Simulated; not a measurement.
# CHB (triplet): trial inputs and their diagnosis at distance B1–C2 = 2.344 Å

2 inputs are run for CHB (triplet) as typed; the log has to tell whether the result can be used and what must change.

Method: the settings change from run to run; program: unnamed code, Gaussian basis.

18 further runs of the same task are left out: 15 that didn't finish, 3 set aside as unsound or not needed.

**1. What is computed**

The geometry derives from a PBE0/def2-TZVP stationary point (not a proven minimum). One bond is set to the value named and the two fragments are kept rigid.

3 atoms, charge 0, spin multiplicity 3.

Atoms are counted from 1 here; the program's logs count them from 0.

Bond lengths: B1–H3 1.179 Å.

Geometry (Å):

```xyz
3
charge 0, multiplicity 3
B     0.00000    0.00000    0.38843
C     0.00000    0.00000   -1.95557
H     0.00000    0.00000    1.56714
```

**2. Attempt 1**

The input, in.yaml:

```yaml
crystal:
  periodic: [false, false, false]
  atoms:
    - {symbol: B, position_ang: [0.000000, 0.000000, 0.388429]}
    - {symbol: C, position_ang: [0.000000, 0.000000, -1.955571]}
    - {symbol: H, position_ang: [0.000000, 0.000000, 1.567141]}
basis:
  gaussian: {orbitals: cc-pVDZ}
magnetization: {spin_polarized: false, initial_magnetization: 2}
correlation: {method: sc_nevpt2, electrons: outside_noble_gas, active_space: {window: {electrons: 2, orbitals: 3}}}
output: {forces: true}
```

Launch:

```console
$ dft run in.yaml --threads 1 --pin off --events-out ev --progress --plain --max-ram 2393MiB
```

Standard output:

```text
Functional definition: HF
  name "HF"
  cite "Fock, Z. Phys. 61, 126 (1930) doi:10.1007/BF01340294"
  parent pbe
  exchange = exact_x
  correlation = 0
310 factors; integrals over basis functions are off by at most 1.0e-3 eV
mean field evaluation 1: about -1707.7903 eV, gradient 1.1e1 eV
mean field evaluation 2: about -1707.7907 eV, gradient 1.1e1 eV
mean field evaluation 4: about -1709.4143 eV, gradient 3.4e0 eV
mean field evaluation 8: about -1709.5217 eV, gradient 8.2e-2 eV
mean field evaluation 16: about -1707.8262 eV, gradient 3.1e-3 eV
mean field evaluation 32: about -1707.8256 eV, gradient 2.0e-6 eV
mean field evaluation 64: about -1707.8262 eV, gradient 1.3e-2 eV
mean field -1709.52182697 eV, -62.8237683855 hartree, gradient 2.6e-6 eV, S^2 2.000000; 6 other end points of the search recorded, 0 dependent functions left out
reference -1709.52182697 eV, -62.8237683855 hartree; 7, 5 occupied and 26, 28 virtual orbitals, 310 factors
state -1709.52182697 eV, -62.8237683855 hartree
state -1709.52182697 eV, -62.8237683855 hartree; corrected -1713.06861450 eV, -62.9541104233 hartree
WARN: 1 active orbitals are nearly empty or full. The corrections depend on them more than the energy does, and are more stable in an active space without them
the calculation of the forces begins
Error: an active orbital is full or empty, and SC-NEVPT2 has no forces then: leave it out of the active space
```

Wall time 0.6 s (1 thread of Arm Neoverse V1, shared host).

**Diagnosis.** The run stopped with an error. It says: «an active orbital is full or empty, and SC-NEVPT2 has no forces then: leave it out of the active space». Cure: drop the forces, or choose an active space whose orbitals are all partly filled.

**3. Attempt 2**

The input, in.yaml:

```yaml
crystal:
  periodic: [false, false, false]
  atoms:
    - {symbol: B, position_ang: [0.000000, 0.000000, 0.388429]}
    - {symbol: C, position_ang: [0.000000, 0.000000, -1.955571]}
    - {symbol: H, position_ang: [0.000000, 0.000000, 1.567141]}
basis:
  gaussian: {orbitals: 6-31G}
magnetization: {spin_polarized: false, initial_magnetization: 2}
hamiltonian: {pseudopotentials: {relativity: scalar}}
correlation: {method: sc_nevpt2, electrons: outside_noble_gas}
```

Same command.

Standard output:

```text
Error: this correlation method needs an active space: name one as the reference
```

Run time: 0.03 s. Hardware: 1 thread of Arm Neoverse V1, shared host.

What is wrong: The run was refused. This method needs an active space and has none. To mend it, add an active_space block.

**4. How the runs ended**

| attempt | level | ended | cause | time |
| --- | --- | --- | --- | --- |
| 1 | NEVPT2(2,3)/cc-pVDZ | stopped by an error | an active orbital is full or empty, and SC-NEVPT2 has no forces then: leave it out of the active space | 0.6 s |
| 2 | 'sc_nevpt2'/6-31G | refused | this method needs an active space and has none | 0.03 s |

1 stopped by an error, 1 refused.
